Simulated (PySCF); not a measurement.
**C2H5NO (SMILES CNC=O): BHLYP/cc-pVDZ**

Aim: the energy change on altering one bond length of C2H5NO at BHLYP/cc-pVDZ, from 2 runs. Input form: a Python script.

The calculation is run with PySCF 2.14.0.

3 further runs of the same task are left out: 3 set aside as unsound or not needed.

### Step 1. Starting point

C2H5NO: 9 atoms, total charge 0, spin state singlet. As SMILES, `CNC=O`. Geometry: relaxed at PBE0-D4/def2-TZVP. This is one conformer, not always the lowest.

Bond lengths: C1–N2 1.441 Å, N2–C3 1.351 Å, C3–O4 1.209 Å, C1–H5 1.093 Å, C1–H6 1.093 Å, C1–H7 1.089 Å, N2–H8 1.005 Å, C3–H9 1.106 Å. Some angles: C1–N2–C3 122.9°, N2–C3–O4 125.5°, C1–N2–H8 119.4°, C3–N2–H8 117.6°, N2–C1–H5 111.3°, N2–C1–H6 111.3°, N2–C1–H7 107.5°, N2–C3–H9 112.0°, O4–C3–H9 122.5°, H5–C1–H6 108.9°.

### Step 2. A single-point energy at BHLYP/cc-pVDZ

File job.py:

```python
from pyscf import gto, dft

mol = gto.M(
    atom=[
    ('C', (-0.320000, 0.595900, -0.882400)),
    ('N', (-0.338700, -0.404500, 0.154300)),
    ('C', (0.657300, -0.546900, 1.055200)),
    ('O', (1.660900, 0.125800, 1.103700)),
    ('H', (-0.361800, 0.139400, -1.874400)),
    ('H', (-1.155500, 1.292800, -0.777800)),
    ('H', (0.613100, 1.148900, -0.787900)),
    ('H', (-1.123200, -1.028900, 0.223800)),
    ('H', (0.456500, -1.368700, 1.768300)),
],
    basis='cc-pvdz',
    verbose=3,
    max_memory=1860,
    charge=0,
)

myscf = dft.RKS(mol, xc='bhandhlyp')
myscf.conv_tol = 1e-10
myscf.grids.level = 5
myscf.kernel()
if not myscf.converged:
    myscf = myscf.newton().run(myscf.mo_coeff, myscf.mo_occ)

energy = myscf.e_tot
print('E(%s) = %.9f' % ('BHLYP', energy))
```

On the command line:

```sh
$ OMP_NUM_THREADS=1 python job.py
```

What it wrote:

```text
converged SCF energy = -209.090201919606
E(BHLYP) = -209.090201920
```

Run time: 18 s. Hardware: 1 thread of Arm Neoverse V1, shared host; peak memory 0.4 GiB.

### Step 3. The distorted shape at the same level

File input.py:

```python
from pyscf import gto, dft

mol = gto.Mole()
mol.atom = '''
C       -1.116768       0.709815      -1.603091
N       -1.135468      -0.290585      -0.566391
C        0.657300      -0.546900       1.055200
O        1.660900       0.125800       1.103700
H       -1.158568       0.253315      -2.595091
H       -1.952268       1.406715      -1.498491
H       -0.183668       1.262815      -1.508591
H       -1.919968      -0.914985      -0.496891
H        0.456500      -1.368700       1.768300
'''
mol.charge = 0
mol.max_memory = 1860
mol.basis = 'cc-pvdz'
mol.verbose = 4
mol.build()

ks = dft.RKS(mol, xc='bhandhlyp')
ks.conv_tol = 1e-10
ks.grids.level = 5
ks.kernel()
if not ks.converged:
    ks = ks.newton().run(ks.mo_coeff, ks.mo_occ)

e_final = ks.e_tot
print('Final energy', e_final)
```

On the command line:

```sh
$ OMP_NUM_THREADS=1 python input.py
```

What it wrote:

```text
PySCF version 2.14.0

[INPUT] num. atoms = 9
[INPUT] num. electrons = 32
[INPUT] charge = 0
[INPUT] spin (= nelec alpha-beta = 2S) = 0
[INPUT] symmetry False subgroup None
[INPUT] Mole.unit = angstrom
[INPUT] Symbol           X                Y                Z      unit          X                Y                Z       unit  Magmom
[INPUT]  1 C     -1.116768000000   0.709815000000  -1.603091000000 AA   -2.110385664678   1.341355949108  -3.029402942755 Bohr   0.0
[INPUT]  2 N     -1.135468000000  -0.290585000000  -0.566391000000 AA   -2.145723543208  -0.549126065907  -1.070323869419 Bohr   0.0
[INPUT]  3 C      0.657300000000  -0.546900000000   1.055200000000 AA    1.242116981677  -1.033491217525   1.994039006641 Bohr   0.0
[INPUT]  4 O      1.660900000000   0.125800000000   1.103700000000 AA    3.138646120290   0.237727546470   2.085690723682 Bohr   0.0
[INPUT]  5 H     -1.158568000000   0.253315000000  -2.595091000000 AA   -2.189376216685   0.478695973244  -4.904011258324 Bohr   0.0
[INPUT]  6 H     -1.952268000000   1.406715000000  -1.498491000000 AA   -3.689251841752   2.658306085318  -2.831737590126 Bohr   0.0
[INPUT]  7 H     -0.183668000000   1.262815000000  -1.508591000000 AA   -0.347082217847   2.386374495993  -2.850823823984 Bohr   0.0
[INPUT]  8 H     -1.919968000000  -0.914985000000  -0.496891000000 AA   -3.628213687929  -1.729071058085  -0.938987903761 Bohr   0.0
[INPUT]  9 H      0.456500000000  -1.368700000000   1.768300000000 AA    0.862659975864  -2.586468146692   3.341602706068 Bohr   0.0

nuclear repulsion = 102.447569564975
number of shells = 35
number of NR pGTOs = 139
number of NR cGTOs = 81
basis = cc-pvdz
ecp = {}

******** <class 'pyscf.dft.rks.RKS'> ********
method = RKS
initial guess = minao
damping factor = 0
level_shift factor = 0
DIIS = <class 'pyscf.scf.diis.CDIIS'>
diis_start_cycle = 1
diis_space = 8
diis_damp = 0
SCF conv_tol = 1e-10
SCF conv_tol_grad = None
SCF max_cycles = 50
direct_scf = True
direct_scf_tol = 1e-13
XC library pyscf.dft.libxc version 7.0.0
    S. Lehtola, C. Steigemann, M. J.T. Oliveira, and M. A.L. Marques.,  SoftwareX 7, 1–5 (2018)
XC functionals = bhandhlyp
    Defined through Gaussian implementation.
radial grids:
    Treutler-Ahlrichs [JCP 102, 346 (1995); DOI:10.1063/1.469408] (M4) radial grids

becke partition: Becke, JCP 88, 2547 (1988); DOI:10.1063/1.454033
pruning grids: <function nwchem_prune>
grids dens level: 5
symmetrized grids: False
atomic radii adjust function: <function treutler_atomic_radii_adjust>
small_rho_cutoff = 0
Set gradient conv threshold to 1e-05
Initial guess from minao.
tot grids = 288752
init E= -208.983333438868
  HOMO = -0.233939957924615  LUMO = -0.122551574796426  gap/eV = 3.03103
cycle= 1 E= -208.674423615126  delta_E= 0.309  |g|= 0.863  |ddm|= 2.66
  HOMO = -0.131890283055776  LUMO = -0.0711669087120166  gap/eV = 1.65237
cycle= 2 E= -206.523151158266  delta_E= 2.15  |g|= 2.52  |ddm|= 2.76
  HOMO = -0.250114769289485  LUMO = -0.0527707455910047  gap/eV = 5.37000
cycle= 3 E= -208.640638410855  delta_E= -2.12  |g|= 1.02  |ddm|= 2.69
  HOMO = -0.188728460740443  LUMO = -0.0622611462581411  gap/eV = 3.44135
cycle= 4 E= -208.880167990569  delta_E= -0.24  |g|=  0.1  |ddm|= 0.735
  HOMO = -0.222606461660803  LUMO = -0.0762827973722522  gap/eV = 3.98167
cycle= 5 E= -208.884878536507  delta_E= -0.00471  |g|= 0.0421  |ddm|= 0.178
  HOMO = -0.225437667846253  LUMO = -0.0628710737658595  gap/eV = 4.42366
cycle= 6 E= -208.885808473095  delta_E= -0.00093  |g|= 0.0291  |ddm|= 0.075
  HOMO = -0.233148491085532  LUMO = -0.0626392985923401  gap/eV = 4.63979
cycle= 7 E= -208.886324195359  delta_E= -0.000516  |g|= 0.0105  |ddm|= 0.0628
  HOMO = -0.235399162931406  LUMO = -0.0620522758823023  gap/eV = 4.71701
cycle= 8 E= -208.886419659894  delta_E= -9.55e-05  |g|= 0.00338  |ddm|= 0.0339
  HOMO = -0.23529364565144  LUMO = -0.061828021253179  gap/eV = 4.72024
cycle= 9 E= -208.886425782142  delta_E= -6.12e-06  |g|= 0.000653  |ddm|= 0.00695
  HOMO = -0.235299767703189  LUMO = -0.0618461402582393  gap/eV = 4.71991
cycle= 10 E= -208.886426183618  delta_E= -4.01e-07  |g|= 0.000137  |ddm|= 0.00202
  HOMO = -0.23531051281538  LUMO = -0.0618506168978112  gap/eV = 4.72008
cycle= 11 E= -208.886426208605  delta_E= -2.5e-08  |g|= 5.36e-05  |ddm|= 0.000576
  HOMO = -0.235309372496313  LUMO = -0.0618538326944718  gap/eV = 4.71997
cycle= 12 E= -208.886426210358  delta_E= -1.75e-09  |g|= 1.77e-05  |ddm|= 0.000158
  HOMO = -0.235311894467678  LUMO = -0.0618530181767523  gap/eV = 4.72006
cycle= 13 E= -208.886426210624  delta_E= -2.66e-10  |g|= 7.6e-06  |ddm|= 4.3e-05
  HOMO = -0.2353119230298  LUMO = -0.0618533188390016  gap/eV = 4.72005
cycle= 14 E= -208.886426210927  delta_E= -3.03e-10  |g|= 4.84e-06  |ddm|= 8.26e-05
  HOMO = -0.235310805698722  LUMO = -0.0618530942483937  gap/eV = 4.72002
cycle= 15 E= -208.886426211043  delta_E= -1.17e-10  |g|= 2.32e-06  |ddm|= 6.65e-05
  HOMO = -0.235311224738526  LUMO = -0.0618533663961398  gap/eV = 4.72003
cycle= 16 E= -208.886426211061  delta_E= -1.77e-11  |g|= 8.91e-07  |ddm|= 2.47e-05
  HOMO = -0.235311276703152  LUMO = -0.0618531252928638  gap/eV = 4.72004
Extra cycle  E= -208.886426211063  delta_E= -1.59e-12  |g|= 6.66e-07  |ddm|= 3.35e-06
converged SCF energy = -208.886426211063
Final energy -208.88642621106263
```

Wall time 24 s (1 thread of Arm Neoverse V1, shared host); peak memory 0.4 GiB.

### Step 4. Outcome

Level: BHLYP/cc-pVDZ.

| quantity | value |
| --- | --- |
| first shape: total energy | -209.09020 Eh |
| first shape: dipole moment | 3.87 D |
| first shape: HOMO energy | -8.48 eV |
| first shape: LUMO energy | 2.39 eV |
| first shape: HOMO–LUMO gap | 10.87 eV |
| distorted shape: total energy | -208.88643 Eh |
| distorted shape: dipole moment | 2.30 D |
| distorted shape: HOMO energy | -6.40 eV |
| distorted shape: LUMO energy | -1.68 eV |
| distorted shape: HOMO–LUMO gap | 4.72 eV |
| energy change with the N2–C3 bond stretched from 1.351 to 2.431 Å | 5.545 eV |

What this shows: With the N2–C3 bond stretched from 1.351 to 2.431 Å the energy rises by 5.55 eV (128 kcal/mol). The first shape isn't relaxed at this level, so the change isn't measured from a minimum. A restricted reference can't describe the breaking bond well at this length. Mulliken charges (distorted shape) run from -0.43 on N2 to +0.20 on C3; they depend strongly on the basis.
